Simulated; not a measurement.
# BH₄+ (triplet): PBE, BLYP, r2SCAN, B97M-V, PBE0, B3LYP over vertical spin and charge gaps, def2-QZVPP, part 2 of 3

Gaussian basis; def2-QZVPP, all electrons in the functionals.

## (14) r2SCAN, charge 0, quartet

File in.yaml:

```yaml
crystal:
  periodic: [false, false, false]
  atoms:
    - {symbol: B, position_ang: [0.000000, 0.000000, 0.000000]}
    - {symbol: H, position_ang: [0.472475, 0.486295, 1.057304]}
    - {symbol: H, position_ang: [-0.485791, -0.470884, 1.058245]}
    - {symbol: H, position_ang: [-0.471913, 0.471402, -1.064277]}
    - {symbol: H, position_ang: [0.485229, -0.486813, -1.051272]}
basis:
  gaussian: {orbitals: "def2-QZVPP.json"}
magnetization: {spin_polarized: true, initial_magnetization: 3}
hamiltonian: {xc: {name: r2SCAN}}
```

Launch:

```
$ dft run in.yaml --threads 1 --pin off --events-out ev --progress --plain --max-ram 2393MiB
```

What it wrote, cut to the lines that bear on the results:

```text
Functional definition: r2SCAN
  name "r2SCAN"
  cite "Furness, Kaplan, Ning, Perdew & Sun, J. Phys. Chem. Lett. 11, 8208 (2020) doi:10.1021/acs.jpclett.0c02405"
  cite "Furness, Kaplan, Ning, Perdew & Sun, J. Phys. Chem. Lett. 11, 9248 (2020) doi:10.1021/acs.jpclett.0c03077"
  parent r2scan
[...]
457 factors; their error is unknown
[...]
mean field -730.75737460 eV, -26.8548381915 hartree, gradient 5.3e-6 eV, S^2 3.756827; 5 other end points of the search recorded, 0 dependent functions left out
reference -730.75739001 eV, -26.8548387577 hartree; 6, 3 occupied and 171, 174 virtual orbitals, 457 factors
Total energy: -730.75739001 eV, -26.8548387577 hartree
```

Wall time 19 s (1 thread of Arm Neoverse V1, shared host); peak memory 0.31 GiB.

From the report: ⟨S²⟩ of the determinant 3.757 (pure quartet: 3.75).

From charge 1, triplet: -382.9 kJ/mol.

## (15) r2SCAN, charge 1, singlet

in.yaml, as its differences from that of step 14:

```diff
@@ -10,3 +10,4 @@
   gaussian: {orbitals: "def2-QZVPP.json"}
-magnetization: {spin_polarized: true, initial_magnetization: 3}
+total_charge: 1
+magnetization: {spin_polarized: true, initial_magnetization: 0}
 hamiltonian: {xc: {name: r2SCAN}}
```

Same command.

What it wrote, cut to the lines that bear on the results:

```text
Functional definition: r2SCAN
  name "r2SCAN"
  cite "Furness, Kaplan, Ning, Perdew & Sun, J. Phys. Chem. Lett. 11, 8208 (2020) doi:10.1021/acs.jpclett.0c02405"
  cite "Furness, Kaplan, Ning, Perdew & Sun, J. Phys. Chem. Lett. 11, 9248 (2020) doi:10.1021/acs.jpclett.0c03077"
  parent r2scan
[...]
457 factors; their error is unknown
[...]
mean field -726.72187578 eV, -26.7065363451 hartree, gradient 2.0e-5 eV, S^2 1.012743; 4 other end points of the search recorded, 0 dependent functions left out
reference -726.72188773 eV, -26.7065367841 hartree; 4, 4 occupied and 173, 173 virtual orbitals, 457 factors
Total energy: -726.72188773 eV, -26.7065367841 hartree
```

Run time: 14 s. Hardware: 1 thread of Arm Neoverse V1, shared host; peak memory 0.25 GiB.

From the report: ⟨S²⟩ of the determinant 1.013 (pure singlet: 0.00). The determinant is far from a pure spin state, so its energy mixes those of several spin states (harmless only where they are near-degenerate, as at dissociation).

From charge 1, triplet: +6.4 kJ/mol.

## (16) r2SCAN, charge 1, quintet

in.yaml, as its differences from that of step 15:

```diff
@@ -11,3 +11,3 @@
 total_charge: 1
-magnetization: {spin_polarized: true, initial_magnetization: 0}
+magnetization: {spin_polarized: true, initial_magnetization: 4}
 hamiltonian: {xc: {name: r2SCAN}}
```

The command is unchanged.

What it wrote, cut to the lines that bear on the results:

```text
Functional definition: r2SCAN
  name "r2SCAN"
  cite "Furness, Kaplan, Ning, Perdew & Sun, J. Phys. Chem. Lett. 11, 8208 (2020) doi:10.1021/acs.jpclett.0c02405"
  cite "Furness, Kaplan, Ning, Perdew & Sun, J. Phys. Chem. Lett. 11, 9248 (2020) doi:10.1021/acs.jpclett.0c03077"
  parent r2scan
[...]
457 factors; their error is unknown
[...]
mean field -714.74505676 eV, -26.2663963644 hartree, gradient 1.2e-5 eV, S^2 6.002438; 7 other end points of the search recorded, 0 dependent functions left out
reference -714.74507305 eV, -26.2663969631 hartree; 6, 2 occupied and 171, 175 virtual orbitals, 457 factors
Total energy: -714.74507305 eV, -26.2663969631 hartree
```

Wall time 20 s (1 thread of Arm Neoverse V1, shared host); peak memory 0.29 GiB.

From the report: ⟨S²⟩ of the determinant 6.002 (pure quintet: 6.00).

From charge 1, triplet: +1162.0 kJ/mol.

## (17) B97M-V, charge 1, triplet

in.yaml, as its differences from that of step 16:

```diff
@@ -11,3 +11,3 @@
 total_charge: 1
-magnetization: {spin_polarized: true, initial_magnetization: 4}
-hamiltonian: {xc: {name: r2SCAN}}
+magnetization: {spin_polarized: true, initial_magnetization: 2}
+hamiltonian: {xc: {name: B97M-V}}
```

Launched as before.

What it wrote, cut to the lines that bear on the results:

```text
Functional definition: B97M-V
  name "B97M-V"
  cite "Mardirossian & Head-Gordon, J. Chem. Phys. 142, 074111 (2015) doi:10.1063/1.4907719"
  cite "Becke, J. Chem. Phys. 107, 8554 (1997) doi:10.1063/1.475007"
  cite "Vydrov & Van Voorhis, J. Chem. Phys. 133, 244103 (2010) doi:10.1063/1.3521275"
  # Of w^i u^j: cxij and so on, Table III.
[...]
  gx(w, u) = cx00 + cx01*u + cx02*u^2 + (cx10 + cx11*u)*w
[...]
  gos(w, u) = cos00 + cos01*u + cos03*u^3 + cos10*w + cos32*w^3*u^2
[...]
      + integral(e_c_pw_mod_opposite_spin*gos(b97_w_opposite, b97_u_opposite)) + vv10(b, c)
457 factors; their error is unknown
[...]
mean field -727.37818860 eV, -26.7306553963 hartree, gradient 5.9e-5 eV, S^2 2.004258; 0 other end points of the search recorded, 0 dependent functions left out
reference -727.37824496 eV, -26.7306574674 hartree; 5, 3 occupied and 172, 174 virtual orbitals, 457 factors
Total energy: -727.37824496 eV, -26.7306574674 hartree
```

Run time: 12 s. Hardware: 1 thread of Arm Neoverse V1, shared host; peak memory 0.29 GiB.

From the report: ⟨S²⟩ of the determinant 2.004 (pure triplet: 2.00).

## (18) B97M-V, charge 0, doublet

in.yaml, as its differences from that of step 17:

```diff
@@ -10,4 +10,3 @@
   gaussian: {orbitals: "def2-QZVPP.json"}
-total_charge: 1
-magnetization: {spin_polarized: true, initial_magnetization: 2}
+magnetization: {spin_polarized: true, initial_magnetization: 1}
 hamiltonian: {xc: {name: B97M-V}}
```

Launched as before.

What it wrote, cut to the lines that bear on the results:

```text
Functional definition: B97M-V
  name "B97M-V"
  cite "Mardirossian & Head-Gordon, J. Chem. Phys. 142, 074111 (2015) doi:10.1063/1.4907719"
  cite "Becke, J. Chem. Phys. 107, 8554 (1997) doi:10.1063/1.475007"
  cite "Vydrov & Van Voorhis, J. Chem. Phys. 133, 244103 (2010) doi:10.1063/1.3521275"
  # Of w^i u^j: cxij and so on, Table III.
[...]
  gx(w, u) = cx00 + cx01*u + cx02*u^2 + (cx10 + cx11*u)*w
[...]
  gos(w, u) = cos00 + cos01*u + cos03*u^3 + cos10*w + cos32*w^3*u^2
[...]
      + integral(e_c_pw_mod_opposite_spin*gos(b97_w_opposite, b97_u_opposite)) + vv10(b, c)
457 factors; their error is unknown
[...]
mean field -737.23466488 eV, -27.0928742187 hartree, gradient 2.5e-5 eV, S^2 0.754146; 5 other end points of the search recorded, 0 dependent functions left out
reference -737.23473187 eV, -27.0928766806 hartree; 5, 4 occupied and 172, 173 virtual orbitals, 457 factors
Total energy: -737.23473187 eV, -27.0928766806 hartree
```

Wall time 26 s (1 thread of Arm Neoverse V1, shared host); peak memory 0.33 GiB.

From the report: ⟨S²⟩ of the determinant 0.754 (pure doublet: 0.75).

From charge 1, triplet: -951.0 kJ/mol.

## (19) B97M-V, charge 0, quartet

in.yaml, as its differences from that of step 18:

```diff
@@ -10,3 +10,3 @@
   gaussian: {orbitals: "def2-QZVPP.json"}
-magnetization: {spin_polarized: true, initial_magnetization: 1}
+magnetization: {spin_polarized: true, initial_magnetization: 3}
 hamiltonian: {xc: {name: B97M-V}}
```

The command is unchanged.

What it wrote, cut to the lines that bear on the results:

```text
Functional definition: B97M-V
  name "B97M-V"
  cite "Mardirossian & Head-Gordon, J. Chem. Phys. 142, 074111 (2015) doi:10.1063/1.4907719"
  cite "Becke, J. Chem. Phys. 107, 8554 (1997) doi:10.1063/1.475007"
  cite "Vydrov & Van Voorhis, J. Chem. Phys. 133, 244103 (2010) doi:10.1063/1.3521275"
  # Of w^i u^j: cxij and so on, Table III.
[...]
  gx(w, u) = cx00 + cx01*u + cx02*u^2 + (cx10 + cx11*u)*w
[...]
  gos(w, u) = cos00 + cos01*u + cos03*u^3 + cos10*w + cos32*w^3*u^2
[...]
      + integral(e_c_pw_mod_opposite_spin*gos(b97_w_opposite, b97_u_opposite)) + vv10(b, c)
457 factors; their error is unknown
[...]
mean field -731.31465523 eV, -26.8753178767 hartree, gradient 6.1e-6 eV, S^2 3.752721; 4 other end points of the search recorded, 0 dependent functions left out
reference -731.31471780 eV, -26.8753201763 hartree; 6, 3 occupied and 171, 174 virtual orbitals, 457 factors
Total energy: -731.31471780 eV, -26.8753201763 hartree
```

Run time: 30 s. Hardware: 1 thread of Arm Neoverse V1, shared host; peak memory 0.32 GiB.

From the report: ⟨S²⟩ of the determinant 3.753 (pure quartet: 3.75).

From charge 1, triplet: -379.8 kJ/mol.

## (20) B97M-V, charge 1, singlet

in.yaml, as its differences from that of step 19:

```diff
@@ -10,3 +10,4 @@
   gaussian: {orbitals: "def2-QZVPP.json"}
-magnetization: {spin_polarized: true, initial_magnetization: 3}
+total_charge: 1
+magnetization: {spin_polarized: true, initial_magnetization: 0}
 hamiltonian: {xc: {name: B97M-V}}
```

Launched as before.

What it wrote, cut to the lines that bear on the results:

```text
Functional definition: B97M-V
  name "B97M-V"
  cite "Mardirossian & Head-Gordon, J. Chem. Phys. 142, 074111 (2015) doi:10.1063/1.4907719"
  cite "Becke, J. Chem. Phys. 107, 8554 (1997) doi:10.1063/1.475007"
  cite "Vydrov & Van Voorhis, J. Chem. Phys. 133, 244103 (2010) doi:10.1063/1.3521275"
  # Of w^i u^j: cxij and so on, Table III.
[...]
  gx(w, u) = cx00 + cx01*u + cx02*u^2 + (cx10 + cx11*u)*w
[...]
  gos(w, u) = cos00 + cos01*u + cos03*u^3 + cos10*w + cos32*w^3*u^2
[...]
      + integral(e_c_pw_mod_opposite_spin*gos(b97_w_opposite, b97_u_opposite)) + vv10(b, c)
457 factors; their error is unknown
[...]
mean field -727.14753927 eV, -26.7221791900 hartree, gradient 2.8e-5 eV, S^2 1.005820; 6 other end points of the search recorded, 0 dependent functions left out
reference -727.14759476 eV, -26.7221812291 hartree; 4, 4 occupied and 173, 173 virtual orbitals, 457 factors
Total energy: -727.14759476 eV, -26.7221812291 hartree
```

Run time: 40 s. Hardware: 1 thread of Arm Neoverse V1, shared host; peak memory 0.36 GiB.

From the report: ⟨S²⟩ of the determinant 1.006 (pure singlet: 0.00). The determinant is far from a pure spin state, so its energy mixes those of several spin states (harmless only where they are near-degenerate, as at dissociation).

From charge 1, triplet: +22.3 kJ/mol.

## (21) B97M-V, charge 1, quintet

in.yaml, as its differences from that of step 20:

```diff
@@ -11,3 +11,3 @@
 total_charge: 1
-magnetization: {spin_polarized: true, initial_magnetization: 0}
+magnetization: {spin_polarized: true, initial_magnetization: 4}
 hamiltonian: {xc: {name: B97M-V}}
```

Launched as before.

What it wrote, cut to the lines that bear on the results:

```text
Functional definition: B97M-V
  name "B97M-V"
  cite "Mardirossian & Head-Gordon, J. Chem. Phys. 142, 074111 (2015) doi:10.1063/1.4907719"
  cite "Becke, J. Chem. Phys. 107, 8554 (1997) doi:10.1063/1.475007"
  cite "Vydrov & Van Voorhis, J. Chem. Phys. 133, 244103 (2010) doi:10.1063/1.3521275"
  # Of w^i u^j: cxij and so on, Table III.
[...]
  gx(w, u) = cx00 + cx01*u + cx02*u^2 + (cx10 + cx11*u)*w
[...]
  gos(w, u) = cos00 + cos01*u + cos03*u^3 + cos10*w + cos32*w^3*u^2
[...]
      + integral(e_c_pw_mod_opposite_spin*gos(b97_w_opposite, b97_u_opposite)) + vv10(b, c)
457 factors; their error is unknown
[...]
mean field -715.11810707 eV, -26.2801057103 hartree, gradient 2.5e-5 eV, S^2 6.002700; 3 other end points of the search recorded, 0 dependent functions left out
reference -715.11817309 eV, -26.2801081364 hartree; 6, 2 occupied and 171, 175 virtual orbitals, 457 factors
Total energy: -715.11817309 eV, -26.2801081364 hartree
```

Wall time 33 s (1 thread of Arm Neoverse V1, shared host); peak memory 0.31 GiB.

From the report: ⟨S²⟩ of the determinant 6.003 (pure quintet: 6.00).

From charge 1, triplet: +1182.9 kJ/mol.

## (22) PBE0, charge 1, triplet

in.yaml, as its differences from that of step 21:

```diff
@@ -11,3 +11,4 @@
 total_charge: 1
-magnetization: {spin_polarized: true, initial_magnetization: 4}
-hamiltonian: {xc: {name: B97M-V}}
+magnetization: {spin_polarized: true, initial_magnetization: 2}
+hamiltonian: {xc: {name: PBE0}}
+output: {orbitals: {seedname: orbitals}}
```

Same command.

What it wrote, cut to the lines that bear on the results:

```text
Functional definition: PBE0
  name "PBE0"
  cite "Adamo & Barone, J. Chem. Phys. 110, 6158 (1999) doi:10.1063/1.478522"
  cite "Perdew, Burke & Ernzerhof, Phys. Rev. Lett. 77, 3865 (1996) doi:10.1103/PhysRevLett.77.3865"
  parent pbe
[...]
457 factors; their error is unknown
[...]
mean field -726.14209197 eV, -26.6852296832 hartree, gradient 4.7e-5 eV, S^2 2.005229; 0 other end points of the search recorded, 0 dependent functions left out
reference -726.14212079 eV, -26.6852307423 hartree; 5, 3 occupied and 172, 174 virtual orbitals, 457 factors
Total energy: -726.14212079 eV, -26.6852307423 hartree
```

It took 2.3 s on 1 thread of Arm Neoverse V1, shared host.

From the report: ⟨S²⟩ of the determinant 2.005 (pure triplet: 2.00).

## (23) PBE0, charge 0, doublet

in.yaml, as its differences from that of step 22:

```diff
@@ -10,4 +10,3 @@
   gaussian: {orbitals: "def2-QZVPP.json"}
-total_charge: 1
-magnetization: {spin_polarized: true, initial_magnetization: 2}
+magnetization: {spin_polarized: true, initial_magnetization: 1}
 hamiltonian: {xc: {name: PBE0}}
```

The command is unchanged.

What it wrote, cut to the lines that bear on the results:

```text
Functional definition: PBE0
  name "PBE0"
  cite "Adamo & Barone, J. Chem. Phys. 110, 6158 (1999) doi:10.1063/1.478522"
  cite "Perdew, Burke & Ernzerhof, Phys. Rev. Lett. 77, 3865 (1996) doi:10.1103/PhysRevLett.77.3865"
  parent pbe
[...]
457 factors; their error is unknown
[...]
mean field -735.73810515 eV, -27.0378766630 hartree, gradient 1.1e-5 eV, S^2 0.758095; 4 other end points of the search recorded, 0 dependent functions left out
reference -735.73813985 eV, -27.0378779384 hartree; 5, 4 occupied and 172, 173 virtual orbitals, 457 factors
Total energy: -735.73813985 eV, -27.0378779384 hartree
```

Wall time 12 s (1 thread of Arm Neoverse V1, shared host); peak memory 0.29 GiB.

From the report: ⟨S²⟩ of the determinant 0.758 (pure doublet: 0.75).

From charge 1, triplet: -925.9 kJ/mol.

## (24) PBE0, charge 0, quartet

in.yaml, as its differences from that of step 23:

```diff
@@ -10,3 +10,3 @@
   gaussian: {orbitals: "def2-QZVPP.json"}
-magnetization: {spin_polarized: true, initial_magnetization: 1}
+magnetization: {spin_polarized: true, initial_magnetization: 3}
 hamiltonian: {xc: {name: PBE0}}
```

Same command.

What it wrote, cut to the lines that bear on the results:

```text
Functional definition: PBE0
  name "PBE0"
  cite "Adamo & Barone, J. Chem. Phys. 110, 6158 (1999) doi:10.1063/1.478522"
  cite "Perdew, Burke & Ernzerhof, Phys. Rev. Lett. 77, 3865 (1996) doi:10.1103/PhysRevLett.77.3865"
  parent pbe
[...]
457 factors; their error is unknown
[...]
mean field -729.96289365 eV, -26.8256415552 hartree, gradient 1.2e-5 eV, S^2 3.754866; 2 other end points of the search recorded, 0 dependent functions left out
reference -729.96292682 eV, -26.8256427742 hartree; 6, 3 occupied and 171, 174 virtual orbitals, 457 factors
Total energy: -729.96292682 eV, -26.8256427742 hartree
```

Run time: 4.9 s. Hardware: 1 thread of Arm Neoverse V1, shared host.

From the report: ⟨S²⟩ of the determinant 3.755 (pure quartet: 3.75).

From charge 1, triplet: -368.7 kJ/mol.

## (25) PBE0, charge 1, singlet

in.yaml, as its differences from that of step 24:

```diff
@@ -10,3 +10,4 @@
   gaussian: {orbitals: "def2-QZVPP.json"}
-magnetization: {spin_polarized: true, initial_magnetization: 3}
+total_charge: 1
+magnetization: {spin_polarized: true, initial_magnetization: 0}
 hamiltonian: {xc: {name: PBE0}}
```

The command is unchanged.

What it wrote, cut to the lines that bear on the results:

```text
Functional definition: PBE0
  name "PBE0"
  cite "Adamo & Barone, J. Chem. Phys. 110, 6158 (1999) doi:10.1063/1.478522"
  cite "Perdew, Burke & Ernzerhof, Phys. Rev. Lett. 77, 3865 (1996) doi:10.1103/PhysRevLett.77.3865"
  parent pbe
[...]
457 factors; their error is unknown
[...]
mean field -726.00000735 eV, -26.6800081695 hartree, gradient 5.3e-6 eV, S^2 1.008412; 4 other end points of the search recorded, 0 dependent functions left out
reference -726.00003501 eV, -26.6800091862 hartree; 4, 4 occupied and 173, 173 virtual orbitals, 457 factors
Total energy: -726.00003501 eV, -26.6800091862 hartree
```

Wall time 8.5 s (1 thread of Arm Neoverse V1, shared host).

From the report: ⟨S²⟩ of the determinant 1.008 (pure singlet: 0.00). The determinant is far from a pure spin state, so its energy mixes those of several spin states (harmless only where they are near-degenerate, as at dissociation).

From charge 1, triplet: +13.7 kJ/mol.

(Continued in part 3 of 3.)
